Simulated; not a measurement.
**C2H6: harmonic frequencies at the relaxed geometry from a Python script**

The task is harmonic frequencies at the relaxed geometry, for C2H6.

Computed with an electronic-structure code through its Python package. Level of theory: Hartree-Fock/def2-SVP.

**Experimental background.**

Gas-phase NMR on pure $^{13}$C-enriched ethane at room temperature, extrapolated to zero density, gives absolute isotropic shieldings for $^{13}$C$_2$H$_6$ of $180.775 \pm 0.002$ ppm for carbon and $29.889 \pm 0.002$ ppm for hydrogen [1]. Both rest on adopted shieldings of liquid TMS, $186.37$ and $32.815$ ppm [1], so the absolute carbon scale is less certain than the quoted error suggests. The spin–spin couplings are $^1J(\mathrm{C,H}) = 124.98 \pm 0.03$ Hz, $^1J(\mathrm{C,C}) = 35.00 \pm 0.02$ Hz, $^2J(\mathrm{C,H}) = -4.79 \pm 0.02$ Hz and $^3J(\mathrm{H,H}) = 8.08 \pm 0.02$ Hz [1]. The last is an average over internal rotation, to be compared with a weighted mean of gauche and trans couplings. Earlier measurements quoted in the same paper differ from these couplings by up to about $0.6$ Hz [1].

The infrared bands come from ethane formed within ices, not from the gas. The CH$_3$ rock lies at $822$ cm$^{-1}$ in a UV-irradiated CH$_3$OH:CH$_4$ ice at 30 K [2]. In an ice grown from C$_2$H$_2$, CO and H on gold at 10 K, bands at $1371$ and $2882$ cm$^{-1}$ are assigned to $\nu_6$ and $\nu_5$ [3]. Ethane produced from acetic acid in xenon at 10 K absorbs at $2880$ and $2973$ cm$^{-1}$ [4]; the lower band agrees with the $\nu_5$ position to $2$ cm$^{-1}$. Against a static calculation at the equilibrium geometry, vibrational averaging lowers both shieldings, while the C–H stretching bands fall roughly $100$ cm$^{-1}$ or more below harmonic values, mostly through anharmonicity and only by about $10$ cm$^{-1}$ through the surroundings.

Sources

[1] "Gas-Phase Studies of NMR Shielding and Indirect Spin–Spin Coupling in 13C-Enriched Ethane and Ethylene" (2024, doi:10.3390/molecules29184460)
[2] "Formation rates of complex organics in UV irradiated CH3OH-rich ices I: Experiments" (2009, arXiv:0908.1169)
[3] "Formation of interstellar propanal and 1-propanol ice: a pathway involving solid-state CO hydrogenation" (2019, arXiv:1905.07801)
[4] "UV-photoprocessing of acetic acid (CH3COOH)-bearing interstellar ice analogs" (2023, arXiv:2312.01845)

The runs below aren't set against these values.

**1. The system**

Bond lengths: C1–C2 1.512 Å, C1–H3 1.094 Å, C1–H4 1.094 Å, C1–H5 1.094 Å, C2–H6 1.094 Å, C2–H7 1.094 Å, C2–H8 1.094 Å. Angles: C1–C2–H6 110.6°, C1–C2–H7 110.6°, C1–C2–H8 110.6°, H6–C2–H7 108.3°, H6–C2–H8 108.4°, H7–C2–H8 108.4°, C2–C1–H3 110.6°, C2–C1–H4 110.6°, C2–C1–H5 110.6°, H3–C1–H4 108.3°, H3–C1–H5 108.4°, H4–C1–H5 108.4°.

No structure file is read: the coordinates are typed or built in the script.

**2. The code**

Contents of c2h6_freq.py:

```python
import itertools

import dft as az
from ase import Atoms
from ase.data import atomic_numbers, covalent_radii
from ase.thermochemistry import IdealGasThermo
import numpy as np

geometry_ang = [
    ('C', (-0.7487, 0.1042, -0.0133)),
    ('C', (0.7487, -0.1042, 0.0133)),
    ('H', (-1.2169, -0.5641, -0.7421)),
    ('H', (-0.9883, 1.1357, -0.2882)),
    ('H', (-1.1828, -0.1, 0.97)),
    ('H', (0.9883, -1.1357, 0.2882)),
    ('H', (1.2169, 0.5641, 0.7421)),
    ('H', (1.1828, 0.1, -0.97)),
]
geometry = az.Crystal.molecule()
for symbol, xyz in geometry_ang:
    geometry = geometry.atom(symbol, xyz)

calc = geometry.calculation().basis(gaussian='def2-SVP').functional('hf')
symbols = [site.symbol for site in geometry.cartesian_sites]
start = np.array([site.position_ang for site in geometry.cartesian_sites], dtype=float)
r = calc.relax(force_tolerance=0.003, max_steps=100).run().report
end = np.array(r['positions_ang'])

radius = [covalent_radii[atomic_numbers[s]] for s in symbols]
span = lambda where, i, j: np.linalg.norm(where[i] - where[j])
bonded = [(i, j) for i, j in itertools.combinations(range(len(symbols)), 2) if min(span(start, i, j), span(end, i, j)) < 1.2 * (radius[i] + radius[j])]
print('pair        before    after (A)')
for i, j in bonded:
    print(f'{symbols[i]}{i}-{symbols[j]}{j}'.ljust(10), f'{span(start, i, j):8.4f} {span(end, i, j):8.4f}')

minimum = az.Crystal.molecule()
for symbol, place in zip(symbols, end):
    minimum = minimum.atom(symbol, place.tolist())
vibrating = minimum.calculation().basis(gaussian='def2-SVP').functional('hf').phonons(temperatures=(200, 600, 100))
vib = vibrating.run().report['vibrations']
sums = vib['harmonic_sums']
modes = [m['omega_inv_cm'] for m in sums['modes_at_gamma'] if m['rigid_motion'] == 'no']
for number, w in enumerate(modes, start=1):
    print(f'mode {number:2d} {w:9.1f} 1/cm {w / 8065.544 * 1000:8.2f} meV')
print('imaginary modes:', sum(w < 0 for w in modes), ' zero-point energy:', round(sums['zero_point_energy_ev'], 4), 'eV')
gas = IdealGasThermo(vib_energies=[w / 8065.544 for w in modes if w > 0], geometry='linear' if len(modes) == 3 * len(symbols) - 5 else 'nonlinear',
                     atoms=Atoms(symbols, positions=end), symmetrynumber=1, spin=0.0)
print(f'H(298 K) - E = {gas.get_enthalpy(298.15, verbose=False):.4f} eV')
print(f'S(298 K, 1 bar) = {96485.33 * gas.get_entropy(298.15, 1e5, verbose=False):.1f} J/(mol K) with symmetry number 1')

heavier = vibrating.phonons(masses={'H': 2.014102}).run().report['vibrations']['harmonic_sums']
print('deuterated (1/cm):', ' '.join(f'{m["omega_inv_cm"]:.0f}' for m in heavier['modes_at_gamma'] if m['rigid_motion'] == 'no'))
print('zero-point energy falls by', round(sums['zero_point_energy_ev'] - heavier['zero_point_energy_ev'], 4), 'eV')
```

**3. Launch**

On the command line:

```
$ python c2h6_freq.py
```

Standard output:

```text
pair        before    after (A)
C0-C1        1.5121   1.5234
C0-H2        1.0941   1.0920
C0-H3        1.0941   1.0920
C0-H4        1.0941   1.0920
C1-H5        1.0941   1.0920
C1-H6        1.0941   1.0920
C1-H7        1.0941   1.0920
mode  1     335.7 1/cm    41.63 meV
mode  2     878.6 1/cm   108.94 meV
mode  3     878.6 1/cm   108.94 meV
mode  4    1063.7 1/cm   131.88 meV
mode  5    1314.6 1/cm   162.99 meV
mode  6    1314.6 1/cm   162.99 meV
mode  7    1506.0 1/cm   186.72 meV
mode  8    1546.6 1/cm   191.75 meV
mode  9    1597.4 1/cm   198.05 meV
mode 10    1597.4 1/cm   198.05 meV
mode 11    1601.8 1/cm   198.60 meV
mode 12    1601.8 1/cm   198.60 meV
mode 13    3169.9 1/cm   393.02 meV
mode 14    3178.7 1/cm   394.10 meV
mode 15    3241.7 1/cm   401.92 meV
mode 16    3241.7 1/cm   401.92 meV
mode 17    3263.6 1/cm   404.63 meV
mode 18    3263.6 1/cm   404.63 meV
imaginary modes: 0  zero-point energy: 2.1447 eV
H(298 K) - E = 2.2629 eV
S(298 K, 1 bar) = 241.4 J/(mol K) with symmetry number 1
deuterated (1/cm): 238 635 635 890 1051 1051 1145 1145 1151 1161 1161 1282 2276 2293 2407 2408 2418 2418
zero-point energy falls by 0.5474 eV
```

Run time: 12 s. Hardware: 1 thread of Arm Neoverse V2, shared host; peak memory 0.22 GiB.

**4. What each run gave**

From the records of these 3 runs:

```csv
run,kind of run,energy from run 1 (eV),SCF cycles in all,CPU time (s)
1,relaxation,0.0000,38,1.9
2,phonons,0.0000,84,4.8
3,phonons,0.0000,84,4.9
```

**5. The relaxation of run 1, step by step**

The steps of the relaxation:

| step | energy from step 1 (eV) | largest force component (eV/Å) |
| --- | --- | --- |
| 1 | 0.0000 | 0.2175 |
| 2 | -0.0088 | 0.0538 |
| 3 | -0.0089 | 0.0216 |
| 4 | -0.0089 | 0.0003 |

Step 1 is the start.

Before: Bond lengths: C1–C2 1.512 Å, C1–H3 1.094 Å, C1–H4 1.094 Å, C1–H5 1.094 Å, C2–H6 1.094 Å, C2–H7 1.094 Å, C2–H8 1.094 Å. Angles: C1–C2–H6 110.6°, C1–C2–H7 110.6°, C1–C2–H8 110.6°, H6–C2–H7 108.3°, H6–C2–H8 108.4°, H7–C2–H8 108.4°, C2–C1–H3 110.6°, C2–C1–H4 110.6°, C2–C1–H5 110.6°, H3–C1–H4 108.3°, H3–C1–H5 108.4°, H4–C1–H5 108.4°.

After: Bond lengths: C1–C2 1.523 Å, C1–H3 1.092 Å, C1–H4 1.092 Å, C1–H5 1.092 Å, C2–H6 1.092 Å, C2–H7 1.092 Å, C2–H8 1.092 Å. Angles: C1–C2–H6 111.3°, C1–C2–H7 111.3°, C1–C2–H8 111.3°, H6–C2–H7 107.6°, H6–C2–H8 107.6°, H7–C2–H8 107.6°, C2–C1–H3 111.3°, C2–C1–H4 111.3°, C2–C1–H5 111.3°, H3–C1–H4 107.6°, H3–C1–H5 107.6°, H4–C1–H5 107.6°.

**6. Vibrations**

Frequencies (cm⁻¹; negative: imaginary): 336, 879, 879, 1064, 1315, 1315, 1506, 1547, 1597, 1597, 1602, 1602, 3170, 3179, 3242, 3242, 3264, 3264.

**7. Summary of results**

```
         quantity      value
    runs compared          3
highest frequency  3264 cm⁻¹
  imaginary modes          0
zero-point energy   2.145 eV
```

What this shows: Run 1: After 3 moves the largest shift is 0.020 Å. All frequencies are real, so the geometry is a minimum. The values are harmonic; measured fundamentals also hold anharmonic shifts, mostly downward for stretches. The frequencies are harmonic and unscaled, in a modest basis. The result belongs to the one conformer reached from this start, and soft torsions count as harmonic oscillators. The entropy takes a symmetry number of 1; a symmetric molecule's is lower by R ln(sigma).
